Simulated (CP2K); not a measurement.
**PBE0/TZV2P-MOLOPT-PBE0-GTH (core potential) run of C4H8 (isobutene)**

Aim: the energy change on altering one bond length of C4H8 (isobutene) at PBE0/TZV2P-MOLOPT-PBE0-GTH (core potential), from 2 runs. 

The calculation is run with CP2K 2026.2.

**Measured values to compare with.**

From NIST CCCBDB, for the gas: dipole moment 0.5 D.

The runs below are set against these values where they give the same quantity.

## 1. Starting point

The species is C4H8 (12 atoms), meant as a singlet with charge 0. SMILES: `C=C(C)C`. The coordinates come from a PBE0-D4/def2-TZVP relaxation.

Bond lengths: C1–C2 1.329 Å, C2–C3 1.496 Å, C2–C4 1.496 Å, C1–H5 1.085 Å, C1–H6 1.085 Å, C3–H7 1.095 Å, C3–H8 1.091 Å, C3–H9 1.095 Å, C4–H10 1.095 Å, C4–H11 1.091 Å, C4–H12 1.095 Å. Some angles: C1–C2–C3 122.2°, C1–C2–C4 122.2°, C3–C2–C4 115.7°, C2–C1–H5 121.4°, C2–C1–H6 121.4°, C2–C3–H7 110.8°, C2–C3–H8 111.8°, C2–C3–H9 110.8°, C2–C4–H10 110.8°, C2–C4–H11 111.8°.

## 2. The energy at PBE0/TZV2P-MOLOPT-PBE0-GTH (core potential)

File molecule.xyz:

```xyz
12

C     -0.574120     1.411480    -0.250890
C     -0.080110     0.196690    -0.034980
C      0.052960    -0.375770     1.340390
C      0.379100    -0.686080    -1.151630
H     -0.665480     1.815140    -1.253360
H     -0.904100     2.041770     0.567700
H     -0.516670    -1.306910     1.430310
H     -0.299190     0.318290     2.104310
H      1.096630    -0.627710     1.556930
H     -0.178340    -1.628870    -1.155760
H      0.254300    -0.208180    -2.123920
H      1.435040    -0.949860    -1.029100
```

File molecule.inp:

```
&GLOBAL
    PROJECT_NAME molecule
    RUN_TYPE ENERGY
    PRINT_LEVEL MEDIUM
&END GLOBAL
&FORCE_EVAL
    METHOD Quickstep
    &DFT
        BASIS_SET_FILE_NAME BASIS_MOLOPT_UZH
        BASIS_SET_FILE_NAME BASIS_ADMM_UZH
        POTENTIAL_FILE_NAME POTENTIAL_UZH
        &QS
            METHOD GPW
            EPS_DEFAULT 1.0E-10
        &END QS
        &MGRID
            CUTOFF 400
            REL_CUTOFF 50
            NGRIDS 4
        &END MGRID
        &POISSON
            PERIODIC NONE
            POISSON_SOLVER MULTIPOLE
        &END POISSON
        &SCF
            SCF_GUESS ATOMIC
            EPS_SCF 1.0E-06
            MAX_SCF 80
            ADDED_MOS 10
            &DIAGONALIZATION
                ALGORITHM STANDARD
            &END DIAGONALIZATION
            &MIXING
                METHOD DIRECT_P_MIXING
                ALPHA 0.4
            &END MIXING
        &END SCF
        &XC
            &XC_FUNCTIONAL
                &PBE
                    SCALE_X 0.75
                    SCALE_C 1.0
                &END PBE
            &END XC_FUNCTIONAL
            &HF
                FRACTION 0.25
                &SCREENING
                    EPS_SCHWARZ 1.0E-09
                &END SCREENING
                &MEMORY
                    MAX_MEMORY 1050
                &END MEMORY
            &END HF
        &END XC
        &AUXILIARY_DENSITY_MATRIX_METHOD
            ADMM_TYPE ADMMS
            EXCH_CORRECTION_FUNC PBEX
        &END AUXILIARY_DENSITY_MATRIX_METHOD
        &PRINT
            &MOMENTS
                PERIODIC F
                REFERENCE COM
                MAX_MOMENT 1
            &END MOMENTS
            &MO ON
                ENERGIES T
                OCCUPATION_NUMBERS T
                NDIGITS 6
                &EACH
                    QS_SCF 0
                &END EACH
                ADD_LAST NUMERIC
            &END MO
            &HIRSHFELD OFF
            &END HIRSHFELD
        &END PRINT
    &END DFT
    &SUBSYS
        &CELL
            ABC 9.3 10.7 11.2
            PERIODIC NONE
        &END CELL
        &TOPOLOGY
            COORD_FILE_NAME molecule.xyz
            COORD_FILE_FORMAT XYZ
            &CENTER_COORDINATES
            &END CENTER_COORDINATES
        &END TOPOLOGY
        &KIND C
            BASIS_SET ORB TZV2P-MOLOPT-PBE0-GTH-q4
            BASIS_SET AUX_FIT admm-tzp-q4
            POTENTIAL GTH-PBE0-q4
        &END KIND
        &KIND H
            BASIS_SET ORB TZV2P-MOLOPT-PBE0-GTH-q1
            BASIS_SET AUX_FIT admm-tzp-q1
            POTENTIAL GTH-PBE0-q1
        &END KIND
    &END SUBSYS
&END FORCE_EVAL
```

Command:

```bash
$ OMP_NUM_THREADS=1 cp2k.psmp -i molecule.inp -o molecule.out
```

Standard output:

```text
CP2K| version string:                                       CP2K version 2026.2
[...]
 GLOBAL| Method name                                                        CP2K
[...]
 GLOBAL| Run type                                                         ENERGY
[...]
 DFT| Spin restricted Kohn-Sham (RKS) calculation                            RKS
 DFT| Multiplicity                                                             1
[...]
 DFT| Charge                                                                   0
[...]
 FUNCTIONAL| PBE:
 QS| Method:                                                                 GPW
[...]
 QS| Density cutoff [a.u.]:                                                200.0
[...]
 QS| Relative density cutoff [a.u.]:                                        25.0
[...]
                             - Atoms:                                         12
[...]
                             - Spherical basis functions:                    228
[...]
 Number of electrons:                                                         24
[...]
     1 P_Mix/Diag. 0.40E+00    5.5     2.26934735       -24.0796697759 -2.41E+01
[...]
    16 DIIS/Diag.  0.47E-06    3.6     0.00000035       -27.5201000474 -1.15E-12
  *** SCF run converged in    16 steps ***
[...]
  Overlap energy of the core charge distribution:               0.00000392479735
  Self energy of the core charge distribution:                -64.33233089414747
  Core Hamiltonian energy:                                     20.67264871473576
  Hartree energy:                                              26.00318746118873
  Exchange-correlation energy:                                 -7.59792322330447
  Hartree-Fock Exchange energy:                                -2.26568603068776
  Total energy:                                               -27.52010004741787
[...]
                     Mulliken Population Analysis
 #  Atom  Element  Kind  Atomic population                           Net charge
       1     C        1          4.155055                             -0.155055
       2     C        1          3.962515                              0.037485
       3     C        1          4.165623                             -0.165623
       4     C        1          4.165447                             -0.165447
       5     H        2          0.944165                              0.055835
       6     H        2          0.944128                              0.055872
       7     H        2          0.945274                              0.054726
       8     H        2          0.941362                              0.058638
       9     H        2          0.944947                              0.055053
      10     H        2          0.945295                              0.054705
      11     H        2          0.941382                              0.058618
      12     H        2          0.944809                              0.055191
[...]
  Dipole moment [Debye]
    X=  0.2335525E+00 Y= -0.5619173E+00 Z=  0.9861368E-01  Total=      0.6164596
 ENERGY| Total FORCE_EVAL ( QS ) energy [hartree]            -27.520100047417870
[...]
```

It took 61 s on 1 thread of Arm Neoverse V1, shared host; peak memory 1.1 GiB.

## 3. The distorted shape at the same level

File mol.inp:

```
&GLOBAL
  PROJECT_NAME mol
  RUN_TYPE ENERGY
  PRINT_LEVEL MEDIUM
&END GLOBAL

&FORCE_EVAL
  METHOD QS
  &DFT
    BASIS_SET_FILE_NAME BASIS_MOLOPT_UZH
    BASIS_SET_FILE_NAME BASIS_ADMM_UZH
    POTENTIAL_FILE_NAME POTENTIAL_UZH
    &QS
      METHOD GPW
      EPS_DEFAULT 1.0E-10
    &END QS
    &MGRID
      CUTOFF 400
      REL_CUTOFF 50
      NGRIDS 4
    &END MGRID
    &POISSON
      PERIODIC NONE
      POISSON_SOLVER MULTIPOLE
    &END POISSON
    ! self-consistent field
    &SCF
      SCF_GUESS ATOMIC
      EPS_SCF 1.0E-06
      MAX_SCF 100
      ADDED_MOS 3
      &DIAGONALIZATION
        ALGORITHM STANDARD
      &END DIAGONALIZATION
      &MIXING
        METHOD DIRECT_P_MIXING
        ALPHA 0.4
      &END MIXING
    &END SCF
    &XC
      &XC_FUNCTIONAL
        &PBE
          SCALE_X 0.75
          SCALE_C 1.0
        &END PBE
      &END XC_FUNCTIONAL
      ! exact exchange
      &HF
        FRACTION 0.25
        &SCREENING
          EPS_SCHWARZ 1.0E-09
        &END SCREENING
        &MEMORY
          MAX_MEMORY 1050
        &END MEMORY
      &END HF
    &END XC
    &AUXILIARY_DENSITY_MATRIX_METHOD
      ADMM_TYPE ADMMS
      EXCH_CORRECTION_FUNC PBEX
    &END AUXILIARY_DENSITY_MATRIX_METHOD
    ! extra output
    &PRINT
      &MOMENTS
        PERIODIC F
        REFERENCE COM
        MAX_MOMENT 1
      &END MOMENTS
      &MO ON
        ENERGIES T
        OCCUPATION_NUMBERS T
        NDIGITS 6
        &EACH
          QS_SCF 0
        &END EACH
        ADD_LAST NUMERIC
      &END MO
      &HIRSHFELD OFF
      &END HIRSHFELD
    &END PRINT
  &END DFT
  ! structure
  &SUBSYS
    ! box in angstrom
    &CELL
      ABC 9.5 10.9 11.6
      PERIODIC NONE
    &END CELL
    &COORD
      C     -0.711887     1.676319     0.084115
      C     -0.217877     0.461529     0.300025
      C     -0.084807    -0.110931     1.675395
      C      0.379100    -0.686080    -1.151630
      H     -0.803247     2.079979    -0.918355
      H     -1.041867     2.306609     0.902705
      H     -0.654437    -1.042071     1.765315
      H     -0.436957     0.583129     2.439315
      H      0.958863    -0.362871     1.891935
      H     -0.178340    -1.628870    -1.155760
      H      0.254300    -0.208180    -2.123920
      H      1.435040    -0.949860    -1.029100
    &END COORD
    &TOPOLOGY
      &CENTER_COORDINATES
      &END CENTER_COORDINATES
    &END TOPOLOGY
    &KIND C
      BASIS_SET ORB TZV2P-MOLOPT-PBE0-GTH-q4
      BASIS_SET AUX_FIT admm-tzp-q4
      POTENTIAL GTH-PBE0-q4
    &END KIND
    &KIND H
      BASIS_SET ORB TZV2P-MOLOPT-PBE0-GTH-q1
      BASIS_SET AUX_FIT admm-tzp-q1
      POTENTIAL GTH-PBE0-q1
    &END KIND
  &END SUBSYS
&END FORCE_EVAL
```

Command:

```bash
$ OMP_NUM_THREADS=1 cp2k.psmp -i mol.inp > mol.out 2>&1
```

Standard output (excerpt; [...] marks lines left out):

```text
CP2K| version string:                                       CP2K version 2026.2
[...]
 GLOBAL| Method name                                                        CP2K
[...]
 GLOBAL| Run type                                                         ENERGY
[...]
 DFT| Spin restricted Kohn-Sham (RKS) calculation                            RKS
 DFT| Multiplicity                                                             1
[...]
 DFT| Charge                                                                   0
[...]
 FUNCTIONAL| PBE:
 QS| Method:                                                                 GPW
[...]
 QS| Density cutoff [a.u.]:                                                200.0
[...]
 QS| Relative density cutoff [a.u.]:                                        25.0
[...]
                             - Atoms:                                         12
[...]
                             - Spherical basis functions:                    228
[...]
 Number of electrons:                                                         24
[...]
     1 P_Mix/Diag. 0.40E+00    5.6     2.14735087       -24.1105425867 -2.41E+01
[...]
    16 DIIS/Diag.  0.53E-06    3.7     0.00000047       -27.4642673091 -5.49E-12
  *** SCF run converged in    16 steps ***
[...]
  Overlap energy of the core charge distribution:               0.00000390094244
  Self energy of the core charge distribution:                -64.33233089414747
  Core Hamiltonian energy:                                     20.26925259914833
  Hartree energy:                                              26.32202105374266
  Exchange-correlation energy:                                 -7.49402289731447
  Hartree-Fock Exchange energy:                                -2.22919107151156
  Total energy:                                               -27.46426730914008
[...]
                     Mulliken Population Analysis
 #  Atom  Element  Kind  Atomic population                           Net charge
       1     C        1          4.134545                             -0.134545
       2     C        1          4.028635                             -0.028635
       3     C        1          4.151777                             -0.151777
[...]
  Dipole moment [Debye]
    X=  0.1586571E+00 Y= -0.4117307E+00 Z=  0.2361318E+00  Total=      0.5004522
 ENERGY| Total FORCE_EVAL ( QS ) energy [hartree]            -27.464267309140077
[...]
```

It took 62 s on 1 thread of Arm Neoverse V1, shared host; peak memory 1.2 GiB.

## 4. Results

At PBE0/TZV2P-MOLOPT-PBE0-GTH (core potential):

```
                                                         quantity         value
                                        first shape: total energy  -27.52010 Eh
                                       first shape: dipole moment        0.62 D
                                         first shape: HOMO energy      -7.01 eV
                                         first shape: LUMO energy       0.66 eV
                                       first shape: HOMO–LUMO gap       7.67 eV
                                    distorted shape: total energy  -27.46427 Eh
                                   distorted shape: dipole moment        0.50 D
                                     distorted shape: HOMO energy      -7.24 eV
                                     distorted shape: LUMO energy       0.64 eV
                                   distorted shape: HOMO–LUMO gap       7.88 eV
energy change with the C2–C4 bond stretched from 1.496 to 1.944 Å      1.519 eV
```

**Reading.** With the C2–C4 bond stretched from 1.496 to 1.944 Å the energy rises by 1.52 eV (147 kJ/mol). The measured dipole moment is 0.50 D (NIST CCCBDB); the computed value is 0.12 D (23 %) too high.
